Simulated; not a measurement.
# BH4+ (singlet): one geometry, many settings at a displaced geometry (v2), part 2 of 2

Gaussian basis; the settings change from run to run. The steps go on from the part before.

**6. CCSD on RHF/cc-pVTZ**

in.yaml

```yaml
crystal:
  periodic: [false, false, false]
  atoms:
    - {symbol: B, position_ang: [0.024887, 0.013137, 0.003030]}
    - {symbol: H, position_ang: [-0.155570, 0.882936, 0.864457]}
    - {symbol: H, position_ang: [-0.084690, -0.860880, 0.867615]}
    - {symbol: H, position_ang: [0.041064, 0.783784, -0.836513]}
    - {symbol: H, position_ang: [-0.067734, -0.946742, -0.928059]}
basis:
  gaussian: {orbitals: cc-pVTZ, point_charges: [{charge: -0.50, position_ang: [3.949, -0.809, -0.299]}]}
total_charge: 1
magnetization: {spin_polarized: false}
correlation: {method: ccsd, electrons: outside_noble_gas}
output: {forces: true}
```

Started as:

```bash
> dft run in.yaml --threads 1 --pin off --events-out ev --progress --plain --max-ram 2393MiB
```

What it wrote:

```text
Functional definition: HF
  name "HF"
  cite "Fock, Z. Phys. 61, 126 (1930) doi:10.1007/BF01340294"
  parent pbe
  exchange = exact_x
  correlation = 0
468 factors; integrals over basis functions are off by at most 1.4e-3 eV
mean field evaluation 1: about -723.8108 eV, gradient 1.2e1 eV
mean field evaluation 2: about -723.8073 eV, gradient 1.2e1 eV
mean field evaluation 4: about -724.2970 eV, gradient 5.2e-1 eV
mean field evaluation 8: about -724.2981 eV, gradient 1.0e-4 eV
mean field -724.29810059 eV, -26.6174642497 hartree, gradient 6.5e-7 eV, S^2 0.000000; 0 other end points of the search recorded, 0 dependent functions left out
1 core orbitals not correlated: weight in the atoms' cores, before any rotation towards them, 1.000 or more for the frozen orbitals, at most 0.000 for the correlated occupied ones
reference -724.29810059 eV, -26.6174642497 hartree; 3, 3 occupied and 82, 82 virtual orbitals, 468 factors
second order -3.54875816 eV of doubles, -0.00000000 eV of singles
cycle   1  -4.00818038 eV  change   -4.6e-1 eV  update   5.0e-2
cycle   2  -4.20140544 eV  change   -1.9e-1 eV  update   1.9e-2
cycle   3  -4.20598677 eV  change   -4.6e-3 eV  update   4.4e-3
cycle   4  -4.20699724 eV  change   -1.0e-3 eV  update   1.5e-3
cycle   5  -4.20688974 eV  change    1.1e-4 eV  update   4.2e-4
cycle   6  -4.20681878 eV  change    7.1e-5 eV  update   1.2e-4
cycle   7  -4.20687384 eV  change   -5.5e-5 eV  update   4.1e-5
cycle   8  -4.20687208 eV  change    1.8e-6 eV  update   1.2e-5
cycle   9  -4.20686656 eV  change    5.5e-6 eV  update   2.7e-6
the calculation of the forces begins
mean field evaluation 16: about -724.3024 eV, gradient 7.0e-2 eV
Total energy: -728.50496715 eV, -26.7720637444 hartree
Atom 0 at     0.024887     0.013137     0.003030 Å, force    -0.315054    -2.372679     0.705797 eV/Å
Atom 1 at    -0.155570     0.882936     0.864457 Å, force     0.373671    -0.405321    -0.263933 eV/Å
Atom 2 at    -0.084690    -0.860880     0.867615 Å, force    -0.027269     0.295825    -0.541190 eV/Å
Atom 3 at     0.041064     0.783784    -0.836513 Å, force    -0.045863     1.090312    -1.391347 eV/Å
Atom 4 at    -0.067734    -0.946742    -0.928059 Å, force     0.434330     1.314114     1.462575 eV/Å
Dipole moment:     0.049313    -0.075061    -0.018476 e Å
```

Wall time 7 s (1 thread of AMD EPYC, shared host); peak memory 0.27 GiB.

From the report: correlation -4.2069 eV; T1 0.008; largest double amplitude 0.11.

**7. CCSDT on RHF/6-31G***

in.yaml: that of step 6 with these lines changed.

```diff
@@ -9,6 +9,8 @@
 basis:
-  gaussian: {orbitals: cc-pVTZ, point_charges: [{charge: -0.50, position_ang: [3.949, -0.809, -0.299]}]}
+  gaussian: {orbitals: "6-31G*"}
 total_charge: 1
 magnetization: {spin_polarized: false}
-correlation: {method: ccsd, electrons: outside_noble_gas}
+correlation: {method: ccsdt, electrons: valence}
+accuracy: high
+scf: {lower_state_search: off}
 output: {forces: true}
```

Launched as before.

What it wrote:

```text
Functional definition: HF
  name "HF"
  cite "Fock, Z. Phys. 61, 126 (1930) doi:10.1007/BF01340294"
  parent pbe
  exchange = exact_x
  correlation = 0
these checks for a lower state are left out or cut short: starts, cluster_reference, orbital_swaps, neighbouring_geometries, increment
482 factors; integrals over basis functions are off by at most 2.5e-9 eV
mean field evaluation 1: about -721.7799 eV, gradient 1.0e1 eV
mean field evaluation 2: about -721.7791 eV, gradient 1.0e1 eV
mean field evaluation 4: about -722.1275 eV, gradient 3.7e-1 eV
mean field evaluation 8: about -722.1282 eV, gradient 2.8e-5 eV
mean field -722.12819434 eV, -26.5377216661 hartree, gradient 3.7e-8 eV, S^2 0.000000; 0 other end points of the search recorded, 0 dependent functions left out
1 core orbitals not correlated: weight in the atoms' cores, before any rotation towards them, 1.000 or more for the frozen orbitals, at most 0.000 for the correlated occupied ones
reference -722.12819434 eV, -26.5377216661 hartree; 3, 3 occupied and 19, 19 virtual orbitals, 482 factors
second order -2.51625965 eV of doubles, -0.00000000 eV of singles
cycle   1  -2.99040451 eV  change   -4.7e-1 eV  update   5.7e-2
cycle   2  -3.25591134 eV  change   -2.7e-1 eV  update   2.5e-2
cycle   3  -3.26757101 eV  change   -1.2e-2 eV  update   5.9e-3
cycle   4  -3.26897744 eV  change   -1.4e-3 eV  update   2.0e-3
cycle   5  -3.26852093 eV  change    4.6e-4 eV  update   6.0e-4
cycle   6  -3.26859795 eV  change   -7.7e-5 eV  update   1.8e-4
cycle   7  -3.26874100 eV  change   -1.4e-4 eV  update   6.2e-5
cycle   8  -3.26870877 eV  change    3.2e-5 eV  update   1.7e-5
cycle   9  -3.26869804 eV  change    1.1e-5 eV  update   5.0e-6
cycle  10  -3.26870122 eV  change   -3.2e-6 eV  update   1.6e-6
cycle  11  -3.26870217 eV  change   -9.5e-7 eV  update   7.1e-7
cycle  12  -3.26870207 eV  change    9.6e-8 eV  update   2.8e-7
cycle  13  -3.26870159 eV  change    4.8e-7 eV  update   8.2e-8
cycle  14  -3.26870162 eV  change   -3.1e-8 eV  update   3.2e-8
cycle  15  -3.26870161 eV  change    3.7e-9 eV  update   1.9e-8
cycle  16  -3.26870162 eV  change   -3.3e-9 eV  update   2.4e-8
cycle  17  -3.26870161 eV  change    8.1e-9 eV  update   9.6e-9
cycle  18  -3.26870161 eV  change   2.3e-10 eV  update   3.1e-9
cycle  19  -3.26870161 eV  change  -6.4e-10 eV  update  9.5e-10
cycle  20  -3.26870161 eV  change  -1.8e-10 eV  update  2.6e-10
the calculation of the forces begins
Total energy: -725.39689595 eV, -26.6578442346 hartree
Atom 0 at     0.024887     0.013137     0.003030 Å, force    -0.753638    -2.528266     0.700731 eV/Å
Atom 1 at    -0.155570     0.882936     0.864457 Å, force     0.352377    -0.256827    -0.160841 eV/Å
Atom 2 at    -0.084690    -0.860880     0.867615 Å, force    -0.005735     0.225209    -0.389261 eV/Å
Atom 3 at     0.041064     0.783784    -0.836513 Å, force     0.003464     1.307626    -1.522776 eV/Å
Atom 4 at    -0.067734    -0.946742    -0.928059 Å, force     0.403533     1.252257     1.372146 eV/Å
Dipole moment:    -0.008193    -0.059352    -0.010070 e Å
Checks for a lower state left out: starts, cluster_reference, orbital_swaps, neighbouring_geometries, increment
```

Wall time 2.5 s (1 thread of AMD EPYC, shared host).

From the report: correlation -3.2687 eV; T1 0.010; largest double amplitude 0.13.

**8. CCSD(T) on UHF/6-31++G****

in.yaml: that of step 7 with these lines changed.

```diff
@@ -9,8 +9,6 @@
 basis:
-  gaussian: {orbitals: "6-31G*"}
+  gaussian: {orbitals: "6-31++G**"}
 total_charge: 1
-magnetization: {spin_polarized: false}
-correlation: {method: ccsdt, electrons: valence}
-accuracy: high
+magnetization: {spin_polarized: true, initial_magnetization: 0}
+correlation: {method: ccsd_t, electrons: all}
 scf: {lower_state_search: off}
-output: {forces: true}
```

Same command.

What it wrote:

```text
Functional definition: HF
  name "HF"
  cite "Fock, Z. Phys. 61, 126 (1930) doi:10.1007/BF01340294"
  parent pbe
  exchange = exact_x
  correlation = 0
these checks for a lower state are left out or cut short: stability, starts, cluster_reference, orbital_swaps, neighbouring_geometries, increment
391 factors; integrals over basis functions are off by at most 9.5e-4 eV
mean field evaluation 1: about -721.7527 eV, gradient 9.3e0 eV
mean field evaluation 2: about -721.7517 eV, gradient 9.3e0 eV
mean field evaluation 4: about -722.3072 eV, gradient 3.7e-1 eV
mean field evaluation 8: about -722.3086 eV, gradient 2.0e-5 eV
mean field -722.30855048 eV, -26.5443496317 hartree, gradient 6.3e-7 eV, S^2 0.000000; 0 other end points of the search recorded, 0 dependent functions left out
reference -722.30855048 eV, -26.5443496317 hartree; 4, 4 occupied and 39, 39 virtual orbitals, 391 factors
second order -3.09567354 eV of doubles, -0.00000000 eV of singles
cycle   1  -3.56442869 eV  change   -4.7e-1 eV  update   5.1e-2
cycle   2  -3.75582622 eV  change   -1.9e-1 eV  update   2.0e-2
cycle   3  -3.76241153 eV  change   -6.6e-3 eV  update   4.5e-3
cycle   4  -3.76370875 eV  change   -1.3e-3 eV  update   1.3e-3
cycle   5  -3.76350529 eV  change    2.0e-4 eV  update   4.3e-4
cycle   6  -3.76347205 eV  change    3.3e-5 eV  update   1.1e-4
cycle   7  -3.76352056 eV  change   -4.9e-5 eV  update   3.7e-5
cycle   8  -3.76351493 eV  change    5.6e-6 eV  update   9.5e-6
perturbative correction -0.07780184 eV, -0.0028591648 hartree
Total energy: -726.14986724 eV, -26.6855154191 hartree
Checks for a lower state left out: stability, starts, cluster_reference, orbital_swaps, neighbouring_geometries, increment
```

Run time: 1.1 s. Hardware: 1 thread of AMD EPYC, shared host.

From the report: ⟨S²⟩ of the determinant 0.000 (pure singlet: 0.00); correlation -3.8413 eV; T1 0.008; largest double amplitude 0.11.

**9. CISD/pcseg-2**

in.yaml: that of step 8 with these lines changed.

```diff
@@ -9,6 +9,4 @@
 basis:
-  gaussian: {orbitals: "6-31++G**"}
+  gaussian: {orbitals: pcseg-2}
 total_charge: 1
-magnetization: {spin_polarized: true, initial_magnetization: 0}
-correlation: {method: ccsd_t, electrons: all}
-scf: {lower_state_search: off}
+correlation: {active_space: {ras: {orbitals: [4, 0, 82], electrons: 8, max_holes: 2, max_particles: 2}, fixed_orbitals: true}}
```

The command is unchanged.

What it wrote:

```text
Functional definition: HF
  name "HF"
  cite "Fock, Z. Phys. 61, 126 (1930) doi:10.1007/BF01340294"
  parent pbe
  exchange = exact_x
  correlation = 0
476 factors; integrals over basis functions are off by at most 1.1e-3 eV
mean field evaluation 1: about -721.9755 eV, gradient 1.3e1 eV
mean field evaluation 2: about -721.9779 eV, gradient 1.3e1 eV
mean field evaluation 4: about -722.5148 eV, gradient 5.3e-1 eV
mean field evaluation 8: about -722.5160 eV, gradient 7.1e-5 eV
mean field -722.51595985 eV, -26.5519717854 hartree, gradient 1.6e-6 eV, S^2 0.000000; 0 other end points of the search recorded, 0 dependent functions left out
reference -722.51595985 eV, -26.5519717854 hartree; 4, 4 occupied and 82, 82 virtual orbitals, 476 factors
state -726.69439228 eV, -26.7055263452 hartree
Total energy: -726.69439228 eV, -26.7055263452 hartree
```

Wall time 15 s (1 thread of AMD EPYC, shared host); peak memory 0.53 GiB.

From the report: 148,093 determinants.

**10. BCCD on RHF/STO-3G**

in.yaml: that of step 9 with these lines changed.

```diff
@@ -9,4 +9,5 @@
 basis:
-  gaussian: {orbitals: pcseg-2}
+  gaussian: {orbitals: STO-3G}
 total_charge: 1
-correlation: {active_space: {ras: {orbitals: [4, 0, 82], electrons: 8, max_holes: 2, max_particles: 2}, fixed_orbitals: true}}
+magnetization: {spin_polarized: false}
+correlation: {method: bccd, electrons: valence}
```

Same command.

What it wrote:

```text
Functional definition: HF
  name "HF"
  cite "Fock, Z. Phys. 61, 126 (1930) doi:10.1007/BF01340294"
  parent pbe
  exchange = exact_x
  correlation = 0
114 factors; integrals over basis functions are off by at most 8.0e-6 eV
mean field evaluation 1: about -713.4263 eV, gradient 9.6e0 eV
mean field evaluation 2: about -713.4174 eV, gradient 9.5e0 eV
mean field evaluation 4: about -713.8174 eV, gradient 1.6e-1 eV
mean field evaluation 8: about -713.8174 eV, gradient 7.2e-5 eV
mean field evaluation 16: about -713.8174 eV, gradient 4.5e-3 eV
mean field -713.81740558 eV, -26.2323058121 hartree, gradient 2.3e-6 eV, S^2 0.000000; 1 other end points of the search recorded, 0 dependent functions left out
1 core orbitals not correlated: weight in the atoms' cores, before any rotation towards them, 1.000 or more for the frozen orbitals, at most 0.000 for the correlated occupied ones
reference -713.81740558 eV, -26.2323058121 hartree; 3, 3 occupied and 5, 5 virtual orbitals, 114 factors
second order -1.40649258 eV of doubles, -0.00000000 eV of singles
cycle   1  -1.80822894 eV  change   -4.0e-1 eV  update   5.5e-2
cycle   2  -2.02417603 eV  change   -2.2e-1 eV  update   2.2e-2
cycle   3  -2.02778601 eV  change   -3.6e-3 eV  update   4.2e-3
cycle   4  -2.02951500 eV  change   -1.7e-3 eV  update   9.4e-4
cycle   5  -2.02928870 eV  change    2.3e-4 eV  update   2.5e-4
cycle   6  -2.02920392 eV  change    8.5e-5 eV  update   9.0e-5
cycle   7  -2.02927459 eV  change   -7.1e-5 eV  update   1.7e-5
cycle   8  -2.02925550 eV  change    1.9e-5 eV  update   3.9e-6
cycle   9  -2.02925213 eV  change    3.4e-6 eV  update   1.3e-6
Total energy: -715.84665771 eV, -26.3068794525 hartree
```

It took 0.16 s on 1 thread of AMD EPYC, shared host.

From the report: correlation -2.0293 eV; largest double amplitude 0.14.

**11. All runs side by side**

| level | correlated | functions | energy (eV) | time |
| --- | --- | --- | --- | --- |
| CCSD/STO-3G (on r2SCAN orbitals) | all | 9 | -715.8637 | 1.7 s |
| CCSD/def2-mTZVP (on B3LYP orbitals) | outside noble gas | 31 | -725.4395 | 2.4 s |
| CCSD(T)/cc-pVTZ-DK (on r2SCAN orbitals) | valence | 86 | -727.0285 | 3.7 s |
| BCCD on RHF/STO-3G | outside noble gas | 9 | -715.8467 | 0.27 s |
| CCSD on RHF/cc-pVTZ (beside a point charge) | outside noble gas | 86 | -728.5050 | 7 s |
| CCSDT on RHF/6-31G* | valence | 23 | -725.3969 | 2.5 s |
| CCSD(T) on UHF/6-31++G** | all | 43 | -726.1499 | 1.1 s |
| CISD/pcseg-2 | all | 86 | -726.6944 | 15 s |
| BCCD on RHF/STO-3G | valence | 9 | -715.8467 | 0.16 s |

**12. Results**

The summary covers parts 1 to 2.

| quantity | value |
| --- | --- |
| runs | 9 |
| quickest | BCCD on RHF/STO-3G, 0.16 s |
| slowest | CISD/pcseg-2, 15 s |

Total energies in different bases, with other cores or another treatment of relativity can't be set against each other. CISD/pcseg-2 took 94 times as long as BCCD on RHF/STO-3G; the jobs differ in more than the method.
